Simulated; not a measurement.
# CH+ (singlet): correlated methods under varied settings at distance C1–H2 = 3.099 Å

Aim: run CH+ (singlet) at one geometry under a spread of methods and options, and see what each costs and gives.

Method: the settings change from run to run; program: unnamed code, Gaussian basis.

18 further runs of the same task are left out: 12 that didn't finish, 6 set aside as unsound or not needed.

### 1 What is computed

The geometry derives from a PBE0/def2-TZVP stationary point (not a proven minimum). One bond is set to the value named and the two fragments are kept rigid.

2 atoms, charge 1, spin multiplicity 1.

Atoms are counted from 1 here; the program's logs count them from 0.

No contacts short enough for the rule that draws bonds.

Geometry (Å):

| atom | x (Å) | y (Å) | z (Å) |
| --- | --- | --- | --- |
| C1 | 0.0000 | 0.0000 | 0.0000 |
| H2 | 0.0000 | 0.0000 | 3.0990 |

### 2 CASCI(4,3)/STO-3G

File in.yaml:

```yaml
crystal:
  periodic: [false, false, false]
  atoms:
    - {symbol: C, position_ang: [0.000000, 0.000000, 0.000000]}
    - {symbol: H, position_ang: [0.000000, 0.000000, 3.099000]}
basis:
  gaussian: {orbitals: STO-3G}
total_charge: 1
correlation: {active_space: {window: {electrons: 4, orbitals: 3}, fixed_orbitals: true, states: [{multiplicity: 1, weights: [0.5, 1, 1]}], root: 1}}
output: {forces: true}
```

Started as:

```console
dft run in.yaml --threads 1 --pin off --events-out ev --progress --plain --max-ram 2393MiB
```

The program printed:

```text
Functional definition: HF
  name "HF"
  cite "Fock, Z. Phys. 61, 126 (1930) doi:10.1007/BF01340294"
  parent pbe
  exchange = exact_x
  correlation = 0
77 factors; integrals over basis functions are off by at most 1.2e-8 eV
mean field evaluation 1: about -1010.6520 eV, gradient 5.8e0 eV
mean field evaluation 2: about -1010.6516 eV, gradient 5.8e0 eV
mean field evaluation 4: about -1011.4887 eV, gradient 2.3e0 eV
mean field evaluation 8: about -1011.5415 eV, gradient 5.4e-3 eV
mean field evaluation 16: about -1011.5270 eV, gradient 1.2e0 eV
mean field -1011.54153971 eV, -37.1734659367 hartree, gradient 1.4e-6 eV, S^2 0.000000; 2 other end points of the search recorded, 0 dependent functions left out
reference -1011.54153971 eV, -37.1734659367 hartree; 3, 3 occupied and 3, 3 virtual orbitals, 77 factors
state -1016.02572473 eV, -37.3382566969 hartree
state -1009.49701743 eV, -37.0983311290 hartree
state -1005.65682102 eV, -36.9572065138 hartree
the calculation of the forces begins
Total energy: -1009.49701743 eV, -37.0983311290 hartree
Atom 0 at     0.000000     0.000000     0.000000 Å, force     0.000000     0.000000     0.119295 eV/Å
Atom 1 at     0.000000     0.000000     3.099000 Å, force    -0.000000    -0.000000    -0.119295 eV/Å
Dipole moment:     0.000000    -0.000000     2.612797 e Å
```

Wall time 0.06 s (1 thread of AMD EPYC 9R45, shared host).

From the report: 9 determinants; active occupations (of the averaged states) 1.80, 1.60, 0.60.

### 3 BCCD on RHF/aug-cc-pVDZ

File in.yaml:

```yaml
crystal:
  periodic: [false, false, false]
  atoms:
    - {symbol: C, position_ang: [0.000000, 0.000000, 0.000000]}
    - {symbol: H, position_ang: [0.000000, 0.000000, 3.099000]}
basis:
  gaussian: {orbitals: aug-cc-pVDZ}
total_charge: 1
magnetization: {spin_polarized: false}
correlation: {method: bccd, electrons: all}
```

Same command.

The program printed, shortened:

```text
Functional definition: HF
  name "HF"
  cite "Fock, Z. Phys. 61, 126 (1930) doi:10.1007/BF01340294"
  parent pbe
[...]
323 factors; integrals over basis functions are off by at most 9.7e-4 eV
[...]
mean field -1025.04975465 eV, -37.6698836797 hartree, gradient 2.4e-6 eV, S^2 0.000000; 3 other end points of the search recorded, 0 dependent functions left out; unrestricted orbitals would lower it
[...]
determinant -1025.04975465 eV, -37.6698836797 hartree, with singles and doubles -1029.37775855 eV, -37.8289348896 hartree
determinant -1023.00557353 eV, -37.5947614093 hartree, with singles and doubles -1025.73418021 eV, -37.6950358552 hartree
unrestricted determinant -1028.38828778 eV, -37.7925725094 hartree, S^2 1.0070
reference -1025.04975465 eV, -37.6698836797 hartree; 3, 3 occupied and 29, 29 virtual orbitals, 323 factors
second order -3.05892344 eV of doubles, -0.00000000 eV of singles
cycle   1  -3.18929925 eV  change   -8.9e-1 eV  update   1.5e-1
[...]
cycle  18  -5.06056018 eV  change   -4.1e-7 eV  update   1.1e-6
WARN: these amplitudes may be one of several solutions (largest doubles amplitude 0.67, level shift 4.74 eV)
Total energy: -1030.11031483 eV, -37.8558558360 hartree
```

Run time: 0.36 s. Hardware: 1 thread of AMD EPYC 9R45, shared host.

From the report: correlation -5.0606 eV; largest double amplitude 0.67. The report flags that the cluster equations may have other roots.

### 4 CCSDT(Q)/def2-mTZVP

File in.yaml:

```yaml
crystal:
  periodic: [false, false, false]
  atoms:
    - {symbol: C, position_ang: [0.000000, 0.000000, 0.000000]}
    - {symbol: H, position_ang: [0.000000, 0.000000, 3.099000]}
basis:
  gaussian: {orbitals: def2-mTZVP}
total_charge: 1
magnetization: {spin_polarized: true, initial_magnetization: 0}
hamiltonian: {xc: {name: PBE0}}
correlation: {method: ccsdt_q, electrons: outside_noble_gas}
output: {forces: true}
```

Launched as before.

The program printed, shortened:

```text
Functional definition: PBE0
  name "PBE0"
  cite "Adamo & Barone, J. Chem. Phys. 110, 6158 (1999) doi:10.1063/1.478522"
  cite "Perdew, Burke & Ernzerhof, Phys. Rev. Lett. 77, 3865 (1996) doi:10.1103/PhysRevLett.77.3865"
  parent pbe
[...]
346 factors; integrals over basis functions are off by at most 1.3e-7 eV
[...]
mean field -1031.44508153 eV, -37.9049076076 hartree, gradient 6.1e-8 eV, S^2 1.003268; 14 other end points of the search recorded, 0 dependent functions left out
1 core orbitals not correlated: weight in the atoms' cores, before any rotation towards them, 1.000 or more for the frozen orbitals, at most 0.000 for the correlated occupied ones
reference -1027.67792604 eV, -37.7664671969 hartree; 2, 2 occupied and 19, 19 virtual orbitals, 346 factors
second order -1.44786764 eV of doubles, -0.37647103 eV of singles
cycle   1  -1.95871862 eV  change   -5.3e-1 eV  update   8.5e-2
[...]
cycle  44  -2.72532236 eV  change    9.0e-9 eV  update   9.0e-9
perturbative correction -0.00256392 eV, -0.0000942224 hartree
WARN: these amplitudes may be one of several solutions (largest doubles amplitude 0.45, level shift 6.57 eV)
[...]
Total energy: -1030.40581232 eV, -37.8667151688 hartree
Atom 0 at     0.000000     0.000000     0.000000 Å, force    -0.000000     0.000000     0.159811 eV/Å
Atom 1 at     0.000000     0.000000     3.099000 Å, force     0.000000     0.000000    -0.159811 eV/Å
Dipole moment:     0.000000     0.000000    -0.327332 e Å
```

Wall time 4.6 s (1 thread of AMD EPYC 9R45, shared host).

From the report: ⟨S²⟩ of the determinant 1.003 (pure singlet: 0.00); correlation -2.7279 eV; T1 0.141; largest double amplitude 0.45. The determinant is far from a pure spin state, so its energy mixes those of several spin states (harmless only where they are near-degenerate, as at dissociation). The orbitals are Kohn-Sham ones, so correlation energy and T1 don't compare with those on Hartree-Fock orbitals. The report flags that the cluster equations may have other roots.

### 5 CCSDT on UHF/cc-pVDZ

File in.yaml:

```yaml
crystal:
  periodic: [false, false, false]
  atoms:
    - {symbol: C, position_ang: [0.000000, 0.000000, 0.000000]}
    - {symbol: H, position_ang: [0.000000, 0.000000, 3.099000]}
basis:
  gaussian: {orbitals: cc-pVDZ}
total_charge: 1
magnetization: {spin_polarized: true, initial_magnetization: 0}
correlation: {method: ccsdt, electrons: outside_noble_gas}
accuracy: high
```

Launched as before.

The program printed, shortened:

```text
Functional definition: HF
  name "HF"
  cite "Fock, Z. Phys. 61, 126 (1930) doi:10.1007/BF01340294"
  parent pbe
[...]
309 factors; integrals over basis functions are off by at most 1.6e-9 eV
[...]
mean field -1028.32882040 eV, -37.7903871234 hartree, gradient 5.1e-9 eV, S^2 1.005997; 17 other end points of the search recorded, 0 dependent functions left out
determinant -1028.32882040 eV, -37.7903871234 hartree, with singles and doubles -1030.16326392 eV, -37.8578016792 hartree
determinant -1028.31283175 eV, -37.7897995515 hartree, with singles and doubles -1030.15745782 eV, -37.8575883092 hartree
determinant -1024.88149060 eV, -37.6637000899 hartree, with singles and doubles -1026.96791516 eV, -37.7403747783 hartree
determinant -1024.74211697 eV, -37.6585782036 hartree, with singles and doubles -1026.88398285 eV, -37.7372903229 hartree
[...]
determinant -1028.31283175 eV, -37.7897995515 hartree, with singles and doubles -1030.14092820 eV, -37.8569808569 hartree
determinant -1028.32882040 eV, -37.7903871234 hartree, with singles and doubles -1030.15773014 eV, -37.8575983168 hartree
determinant -1028.31283175 eV, -37.7897995515 hartree, with singles and doubles -1030.14713286 eV, -37.8572088737 hartree
determinant -1024.95377126 eV, -37.6663563552 hartree, with singles and doubles -1029.21383354 eV, -37.8229107564 hartree
1 core orbitals not correlated: weight in the atoms' cores, before any rotation towards them, 1.000 or more for the frozen orbitals, at most 0.000 for the correlated occupied ones
reference -1028.32882040 eV, -37.7903871234 hartree; 2, 2 occupied and 16, 16 virtual orbitals, 309 factors
second order -1.13431426 eV of doubles, -0.00000000 eV of singles
cycle   1  -1.53033327 eV  change   -4.0e-1 eV  update   5.8e-2
[...]
cycle  44  -1.86513289 eV  change   7.1e-11 eV  update  3.5e-10
Total energy: -1030.19395329 eV, -37.8589294929 hartree
```

Wall time 0.75 s (1 thread of AMD EPYC 9R45, shared host).

From the report: ⟨S²⟩ of the determinant 1.006 (pure singlet: 0.00); correlation -1.8651 eV; T1 0.018; largest double amplitude 0.48. The determinant is far from a pure spin state, so its energy mixes those of several spin states (harmless only where they are near-degenerate, as at dissociation).

### 6 CCSD on RHF/pcseg-2

File in.yaml:

```yaml
crystal:
  periodic: [false, false, false]
  atoms:
    - {symbol: C, position_ang: [0.000000, 0.000000, 0.000000]}
    - {symbol: H, position_ang: [0.000000, 0.000000, 3.099000]}
basis:
  gaussian: {orbitals: pcseg-2}
total_charge: 1
magnetization: {spin_polarized: false}
correlation: {method: ccsd, electrons: outside_noble_gas}
scf: {lower_state_search: full}
```

The command is unchanged.

The program printed, shortened:

```text
Functional definition: HF
  name "HF"
  cite "Fock, Z. Phys. 61, 126 (1930) doi:10.1007/BF01340294"
  parent pbe
[...]
242 factors; integrals over basis functions are off by at most 1.9e-3 eV
[...]
mean field -1025.04076908 eV, -37.6695534661 hartree, gradient 1.6e-6 eV, S^2 0.000000; 3 other end points of the search recorded, 0 dependent functions left out; unrestricted orbitals would lower it
[...]
determinant -1025.04076908 eV, -37.6695534661 hartree, with singles and doubles -1029.50469734 eV, -37.8335998037 hartree
determinant -1023.03243762 eV, -37.5957486462 hartree, with singles and doubles -1026.04766952 eV, -37.7065563747 hartree
unrestricted determinant -1028.44400120 eV, -37.7946199399 hartree, S^2 1.0067
1 core orbitals not correlated: weight in the atoms' cores, before any rotation towards them, 1.000 or more for the frozen orbitals, at most 0.000 for the correlated occupied ones
reference -1025.04076908 eV, -37.6695534661 hartree; 2, 2 occupied and 41, 41 virtual orbitals, 242 factors
second order -3.35356007 eV of doubles, -0.00000000 eV of singles
cycle   1  -3.30401146 eV  change   -7.7e-1 eV  update   1.4e-1
[...]
cycle  23  -5.16999429 eV  change   -3.5e-7 eV  update   9.4e-8
WARN: these amplitudes may be one of several solutions (largest doubles amplitude 0.79, level shift 5.01 eV)
Total energy: -1030.21076337 eV, -37.8595472518 hartree
```

Run time: 0.42 s. Hardware: 1 thread of AMD EPYC 9R45, shared host.

From the report: correlation -5.1700 eV; T1 0.197; largest double amplitude 0.79. The report flags that the cluster equations may have other roots.

### 7 NEVPT2(2,7)/cc-pVDZ

File in.yaml:

```yaml
crystal:
  periodic: [false, false, false]
  atoms:
    - {symbol: C, position_ang: [0.000000, 0.000000, 0.000000]}
    - {symbol: H, position_ang: [0.000000, 0.000000, 3.099000]}
basis:
  gaussian: {orbitals: cc-pVDZ}
total_charge: 1
correlation: {method: sc_nevpt2, electrons: all, active_space: {window: {electrons: 2, orbitals: 7}, states: [{multiplicity: 1, weights: [1, 1, 1, 1]}], root: 2}}
output: {forces: true}
```

Same command.

The program printed, shortened:

```text
Functional definition: HF
  name "HF"
  cite "Fock, Z. Phys. 61, 126 (1930) doi:10.1007/BF01340294"
  parent pbe
[...]
293 factors; integrals over basis functions are off by at most 7.9e-8 eV
[...]
mean field -1024.95377126 eV, -37.6663563550 hartree, gradient 1.3e-6 eV, S^2 0.000000; 2 other end points of the search recorded, 0 dependent functions left out; unrestricted orbitals would lower it
reference -1024.95377126 eV, -37.6663563550 hartree; 3, 3 occupied and 16, 16 virtual orbitals, 293 factors
state -1028.24748870 eV, -37.7873982385 hartree
state -1028.19288984 eV, -37.7853917674 hartree
state -1028.19288984 eV, -37.7853917674 hartree
state -1023.95044852 eV, -37.6294849244 hartree
state -1028.24748870 eV, -37.7873982385 hartree; corrected -1029.44638068 eV, -37.8314567063 hartree
state -1028.19288984 eV, -37.7853917674 hartree; corrected -1029.39375535 eV, -37.8295227608 hartree
state -1028.19288984 eV, -37.7853917674 hartree; corrected -1029.39375535 eV, -37.8295227608 hartree
state -1023.95044852 eV, -37.6294849244 hartree; corrected -1025.67590736 eV, -37.6928943674 hartree
[...]
Total energy: -1029.39375535 eV, -37.8295227608 hartree
Atom 0 at     0.000000     0.000000     0.000000 Å, force     0.000000    -0.000000     0.097504 eV/Å
Atom 1 at     0.000000     0.000000     3.099000 Å, force    -0.000000     0.000000    -0.097504 eV/Å
Dipole moment:     0.000000    -0.000000    -0.368247 e Å
```

Run time: 0.18 s. Hardware: 1 thread of AMD EPYC 9R45, shared host.

From the report: 17 determinants; active occupations (of the averaged states) 0.78, 0.59, 0.31, 0.31, 0.01, 0.00, 0.00.

### 8 MP2 on RHF/cc-pVTZ-DK

File in.yaml:

```yaml
crystal:
  periodic: [false, false, false]
  atoms:
    - {symbol: C, position_ang: [0.000000, 0.000000, 0.000000]}
    - {symbol: H, position_ang: [0.000000, 0.000000, 3.099000]}
basis:
  gaussian: {orbitals: cc-pVTZ-DK, point_charges: [{charge: -0.50, position_ang: [3.334, -0.424, -0.360]}]}
total_charge: 1
magnetization: {spin_polarized: false}
correlation: {method: mp2, electrons: valence}
output: {forces: true}
```

Same command.

The program printed, shortened:

```text
Functional definition: HF
  name "HF"
  cite "Fock, Z. Phys. 61, 126 (1930) doi:10.1007/BF01340294"
  parent pbe
[...]
237 factors; integrals over basis functions are off by at most 1.3e-3 eV
[...]
mean field -1027.38428084 eV, -37.7556759349 hartree, gradient 8.5e-7 eV, S^2 0.000000; 4 other end points of the search recorded, 0 dependent functions left out; unrestricted orbitals would lower it
[...]
unrestricted determinant -1031.06992919 eV, -37.8911210136 hartree, S^2 1.0075
1 core orbitals not correlated: weight in the atoms' cores, before any rotation towards them, 1.000 or more for the frozen orbitals, at most 0.000 for the correlated occupied ones
reference -1027.38428084 eV, -37.7556759349 hartree; 2, 2 occupied and 41, 41 virtual orbitals, 237 factors
second order -3.60969265 eV of doubles, -0.00000000 eV of singles
[...]
WARN: the method's energy lies above the unrestricted determinant's, so it is not that of the lowest state
Total energy: -1030.99397350 eV, -37.8883296932 hartree
Relativity: scalar
Atom 0 at     0.000000     0.000000     0.000000 Å, force     0.560095    -0.071230     0.636217 eV/Å
Atom 1 at     0.000000     0.000000     3.099000 Å, force     0.034615    -0.004402    -0.732608 eV/Å
Dipole moment:     0.042030    -0.005345     0.114955 e Å
```

It took 0.12 s on 1 thread of AMD EPYC 9R45, shared host.

The report marks this result as in doubt.

### 9 MP2 on UHF/aug-cc-pVDZ

File in.yaml:

```yaml
crystal:
  periodic: [false, false, false]
  atoms:
    - {symbol: C, position_ang: [0.000000, 0.000000, 0.000000]}
    - {symbol: H, position_ang: [0.000000, 0.000000, 3.099000]}
basis:
  gaussian: {orbitals: aug-cc-pVDZ}
total_charge: 1
magnetization: {spin_polarized: true, initial_magnetization: 0}
hamiltonian: {pseudopotentials: {relativity: none}}
correlation: {method: mp2, electrons: outside_noble_gas}
```

Launched as before.

The program printed, shortened:

```text
Functional definition: HF
  name "HF"
  cite "Fock, Z. Phys. 61, 126 (1930) doi:10.1007/BF01340294"
  parent pbe
[...]
323 factors; integrals over basis functions are off by at most 9.7e-4 eV
[...]
mean field -1028.38828778 eV, -37.7925725095 hartree, gradient 7.3e-9 eV, S^2 1.006956; 18 other end points of the search recorded, 0 dependent functions left out
1 core orbitals not correlated: weight in the atoms' cores, before any rotation towards them, 1.000 or more for the frozen orbitals, at most 0.000 for the correlated occupied ones
reference -1028.38828778 eV, -37.7925725095 hartree; 2, 2 occupied and 29, 29 virtual orbitals, 323 factors
second order -1.14971839 eV of doubles, -0.00000000 eV of singles
Total energy: -1029.53800618 eV, -37.8348238811 hartree
```

Wall time 0.21 s (1 thread of AMD EPYC 9R45, shared host).

From the report: ⟨S²⟩ of the determinant 1.007 (pure singlet: 0.00). The determinant is far from a pure spin state, so its energy mixes those of several spin states (harmless only where they are near-degenerate, as at dissociation).

### 10 CCSDTQ on UHF/6-31G

File in.yaml:

```yaml
crystal:
  periodic: [false, false, false]
  atoms:
    - {symbol: C, position_ang: [0.000000, 0.000000, 0.000000]}
    - {symbol: H, position_ang: [0.000000, 0.000000, 3.099000]}
basis:
  gaussian: {orbitals: 6-31G}
total_charge: 1
magnetization: {spin_polarized: true, initial_magnetization: 0}
correlation: {method: ccsdtq, electrons: outside_noble_gas}
```

Same command.

The program printed, shortened:

```text
Functional definition: HF
  name "HF"
  cite "Fock, Z. Phys. 61, 126 (1930) doi:10.1007/BF01340294"
  parent pbe
[...]
231 factors; integrals over basis functions are off by at most 4.0e-8 eV
[...]
mean field -1028.12822775 eV, -37.7830154796 hartree, gradient 2.1e-9 eV, S^2 1.001179; 18 other end points of the search recorded, 0 dependent functions left out
determinant -1028.12822775 eV, -37.7830154796 hartree, with singles and doubles -1029.42375697 eV, -37.8306253002 hartree
determinant -1028.11508088 eV, -37.7825323409 hartree, with singles and doubles -1029.41442288 eV, -37.8302822786 hartree
determinant -1024.32975794 eV, -37.6434242888 hartree, with singles and doubles -1025.86502959 eV, -37.6998444810 hartree
determinant -1028.12822775 eV, -37.7830154796 hartree, with singles and doubles -1029.42745329 eV, -37.8307611375 hartree
determinant -1028.11508088 eV, -37.7825323409 hartree, with singles and doubles -1029.43225927 eV, -37.8309377538 hartree
1 core orbitals not correlated: weight in the atoms' cores, before any rotation towards them, 1.000 or more for the frozen orbitals, at most 0.000 for the correlated occupied ones
reference -1028.11508088 eV, -37.7825323409 hartree; 2, 2 occupied and 8, 8 virtual orbitals, 231 factors
second order -0.70663666 eV of doubles, -0.00000000 eV of singles
cycle   1  -1.01854611 eV  change   -3.1e-1 eV  update   5.7e-2
[...]
cycle  25  -1.36155332 eV  change    2.6e-7 eV  update   3.6e-7
WARN: these amplitudes may be one of several solutions (largest doubles amplitude 0.90, level shift 0.00 eV)
Total energy: -1029.47663420 eV, -37.8325685026 hartree
```

It took 2.1 s on 1 thread of AMD EPYC 9R45, shared host.

From the report: ⟨S²⟩ of the determinant 0.988 (pure singlet: 0.00); correlation -1.3616 eV; T1 0.062; largest double amplitude 0.90. The determinant is far from a pure spin state, so its energy mixes those of several spin states (harmless only where they are near-degenerate, as at dissociation). The report flags that the cluster equations may have other roots.

### 11 The runs in one table

 † marks a result that the program doubts.

| level | correlated | functions | energy (eV) | time |
| --- | --- | --- | --- | --- |
| CASCI(4,3)/STO-3G (excited root 1 of an average) |  | 6 | -1009.4970 | 0.06 s |
| BCCD on RHF/aug-cc-pVDZ † | all | 32 | -1030.1103 | 0.36 s |
| CCSDT(Q)/def2-mTZVP (on PBE0 orbitals) † | outside noble gas | 22 | -1030.4058 | 4.6 s |
| CCSDT on UHF/cc-pVDZ | outside noble gas | 19 | -1030.1940 | 0.75 s |
| CCSD on RHF/pcseg-2 † | outside noble gas | 44 | -1030.2108 | 0.42 s |
| NEVPT2(2,7)/cc-pVDZ (excited root 2 of an average) | all | 19 | -1029.3938 | 0.18 s |
| MP2 on RHF/cc-pVTZ-DK (beside a point charge) † | valence | 44 | -1030.9940 | 0.12 s |
| MP2 on UHF/aug-cc-pVDZ | outside noble gas | 32 | -1029.5380 | 0.21 s |
| CCSDTQ on UHF/6-31G † | outside noble gas | 11 | -1029.4766 | 2.1 s |

### 12 Outcome

| quantity | value |
| --- | --- |
| runs | 9 |
| quickest | CASCI(4,3)/STO-3G (excited root 1 of an average), 0.06 s |
| slowest | CCSDT(Q)/def2-mTZVP (on PBE0 orbitals) †, 4.6 s |

Total energies in different bases, with other cores or another treatment of relativity can't be set against each other. CCSDT(Q)/def2-mTZVP (on PBE0 orbitals) † took 77 times as long as CASCI(4,3)/STO-3G (excited root 1 of an average); the jobs differ in more than the method.
